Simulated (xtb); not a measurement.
xtb input (GFN2-xTB):

```bash
xtb mol.xyz --gfn 2 --sp --chrg 0 --uhf 1
```
mol.xyz:
```
9

C     -0.11732593    -0.15223322     1.26606261
N      0.09657573     0.48373527     0.05773286
C      0.01340334    -0.28201973    -1.16935247
H      0.04882662     0.42807190     2.16176395
H     -0.86487752    -0.93328472     1.27785534
H      0.83640544     1.16927281     0.06627815
H      0.78928037    -1.05561135    -1.24473288
H      0.09720524     0.38619936    -2.02630962
H     -0.95933461    -0.77527729    -1.21924583
```

Output:

```
-----------------------------------------------------------
     |                   =====================                   |
     |                           x T B                           |
     |                   =====================                   |
     |                         S. Grimme                         |
     |          Mulliken Center for Theoretical Chemistry        |
     |                    University of Bonn                     |
      -----------------------------------------------------------

   xtb is free software: you can redistribute it and/or modify it under
   the terms of the GNU Lesser General Public License as published by
   the Free Software Foundation, either version 3 of the License, or
   (at your option) any later version.

   xtb is distributed in the hope that it will be useful,
   but WITHOUT ANY WARRANTY; without even the implied warranty of
   MERCHANTABILITY or FITNESS FOR A PARTICULAR PURPOSE.  See the
   GNU Lesser General Public License for more details.

   Cite this work as:
   * C. Bannwarth, E. Caldeweyher, S. Ehlert, A. Hansen, P. Pracht,
     J. Seibert, S. Spicher, S. Grimme, WIREs Comput. Mol. Sci., 2020, 11,
     e01493. DOI: 10.1002/wcms.1493

   for GFN2-xTB:
   * C. Bannwarth, S. Ehlert and S. Grimme., J. Chem. Theory Comput., 2019,
     15, 1652-1671. DOI: 10.1021/acs.jctc.8b01176
   for GFN1-xTB:
   * S. Grimme, C. Bannwarth, P. Shushkov, J. Chem. Theory Comput., 2017,
     13, 1989-2009. DOI: 10.1021/acs.jctc.7b00118
   for GFN0-xTB:
   * P. Pracht, E. Caldeweyher, S. Ehlert, S. Grimme, ChemRxiv, 2019, preprint.
     DOI: 10.26434/chemrxiv.8326202.v1
   for GFN-FF:
   * S. Spicher and S. Grimme, Angew. Chem. Int. Ed., 2020, 59, 15665-15673.
     DOI: 10.1002/anie.202004239

   for ALPB and GBSA implicit solvation:
   * S. Ehlert, M. Stahn, S. Spicher, S. Grimme, J. Chem. Theory Comput.,
     2021, 17, 4250-4261. DOI: 10.1021/acs.jctc.1c00471

   for ddCOSMO and CPCM-X implicit solvation:
   * M. Stahn, S. Ehlert, S. Grimme, J. Phys. Chem. A,
     2023, XX, XXXX-XXXX. DOI: 10.1021/acs.jpca.3c04382

   for DFT-D4:
   * E. Caldeweyher, C. Bannwarth and S. Grimme, J. Chem. Phys., 2017,
     147, 034112. DOI: 10.1063/1.4993215
   * E. Caldeweyher, S. Ehlert, A. Hansen, H. Neugebauer, S. Spicher,
     C. Bannwarth and S. Grimme, J. Chem. Phys., 2019, 150, 154122.
     DOI: 10.1063/1.5090222
   * E. Caldeweyher, J.-M. Mewes, S. Ehlert and S. Grimme, Phys. Chem. Chem. Phys.
     2020, 22, 8499-8512. DOI: 10.1039/D0CP00502A

   for sTDA-xTB:
   * S. Grimme and C. Bannwarth, J. Chem. Phys., 2016, 145, 054103.
     DOI: 10.1063/1.4959605

   in the mass-spec context:
   * V. Asgeirsson, C. Bauer and S. Grimme, Chem. Sci., 2017, 8, 4879.
[...]
 SCC setup                      ...        0 min,  0.000 sec (  2.973%)
 Dispersion                     ...        0 min,  0.000 sec (  1.295%)
 classical contributions        ...        0 min,  0.000 sec (  0.889%)
 integral evaluation            ...        0 min,  0.000 sec ( 13.499%)
 iterations                     ...        0 min,  0.001 sec ( 51.485%)
 molecular gradient             ...        0 min,  0.001 sec ( 25.562%)
 printout                       ...        0 min,  0.000 sec (  3.996%)

         :::::::::::::::::::::::::::::::::::::::::::::::::::::
         ::                     SUMMARY                     ::
         :::::::::::::::::::::::::::::::::::::::::::::::::::::
         :: total energy             -10.172305927847 Eh    ::
         :: gradient norm              0.015945509979 Eh/a0 ::
         :: HOMO-LUMO gap              7.910243490481 eV    ::
         ::.................................................::
         :: SCC energy               -10.306969046444 Eh    ::
         :: -> isotropic ES            0.007111125407 Eh    ::
         :: -> anisotropic ES          0.004149172470 Eh    ::
         :: -> anisotropic XC          0.008087450902 Eh    ::
         :: -> dispersion             -0.003087288686 Eh    ::
         :: repulsion energy           0.134663118597 Eh    ::
         :: add. restraining           0.000000000000 Eh    ::
         :: total charge               0.000000000000 e     ::
         :::::::::::::::::::::::::::::::::::::::::::::::::::::

           -------------------------------------------------
          |                Property Printout                |
           -------------------------------------------------

    * Orbital Energies and Occupations

         #    Occupation            Energy/Eh            Energy/eV
      -------------------------------------------------------------
         1        2.0000           -0.6340115             -17.2523
         2        2.0000           -0.5971574             -16.2495
         3        2.0000           -0.5612742             -15.2730
         4        2.0000           -0.5294963             -14.4083
         5        2.0000           -0.5062307             -13.7752
         6        2.0000           -0.4899370             -13.3319
         7        2.0000           -0.4592790             -12.4976
         8        2.0000           -0.4359865             -11.8638
         9        2.0000           -0.4118634             -11.2074
        10        1.0000           -0.2507625              -6.8236 (HOMO)
        11                          0.0399336               1.0866 (LUMO)
        12                          0.1224760               3.3327
        13                          0.1561269               4.2484
        14                          0.1665533               4.5321
Note: The following floating-point exceptions are signalling: IEEE_UNDERFLOW_FLAG IEEE_DENORMAL
normal termination of xtb
        15                          0.2062970               5.6136
        16                          0.2130022               5.7961
        17                          0.3213658               8.7448
        18                          0.3625960               9.8667
      -------------------------------------------------------------
                  HL-Gap            0.2906961 Eh            7.9102 eV
             Fermi-level           -0.2183637 Eh           -5.9420 eV

     #   Z          covCN         q      C6AA      α(0)
     1   6 C        2.770    -0.115    30.888     9.102
     2   7 N        2.677    -0.150    24.247     7.313
     3   6 C        3.689    -0.037    21.428     6.625
     4   1 H        0.926     0.010     2.885     2.656
     5   1 H        0.926     0.015     2.809     2.621
     6   1 H        0.860     0.147     1.424     1.869
     7   1 H        0.923     0.035     2.515     2.480
     8   1 H        0.925     0.041     2.433     2.439
     9   1 H        0.924     0.053     2.279     2.361

 Mol. C6AA /au·bohr⁶  :        590.349065
 Mol. C8AA /au·bohr⁸  :      12058.916227
 Mol. α(0) /au        :         37.467049

Wiberg/Mayer (AO) data.
largest (>0.10) Wiberg bond orders for each atom

 ---------------------------------------------------------------------------
     #   Z sym  total        # sym  WBO       # sym  WBO       # sym  WBO
 ---------------------------------------------------------------------------
     1   6 C    3.354 --     2 N    1.348     4 H    0.982     5 H    0.982
     2   7 N    3.342 --     1 C    1.348     3 C    1.021     6 H    0.953
     3   6 C    3.981 --     2 N    1.021     8 H    0.985     9 H    0.980
                             7 H    0.971
     4   1 H    1.000 --     1 C    0.982
     5   1 H    1.000 --     1 C    0.982
     6   1 H    0.978 --     2 N    0.953
     7   1 H    0.999 --     3 C    0.971
     8   1 H    0.998 --     3 C    0.985
     9   1 H    0.997 --     3 C    0.980
 ---------------------------------------------------------------------------

Topologies differ in total number of bonds
Writing topology from bond orders to xtbtopo.mol

molecular dipole:
                 x           y           z       tot (Debye)
 q only:        0.169       0.103      -0.476
   full:        0.258       0.152      -0.503       1.489
molecular quadrupole (traceless):
                xx          xy          yy          xz          yz          zz
 q only:       -0.051       0.851       0.323       0.156       0.391      -0.272
  q+dip:        0.403       2.005       0.460      -0.169       0.677      -0.864
   full:        0.197       1.882       0.340      -0.205       0.742      -0.538

           -------------------------------------------------
          | TOTAL ENERGY              -10.172305927847 Eh   |
          | GRADIENT NORM               0.015945509979 Eh/α |
          | HOMO-LUMO GAP               7.910243490481 eV   |
           -------------------------------------------------

------------------------------------------------------------------------
------------------------------------------------------------------------
 total:
 SCF:
```
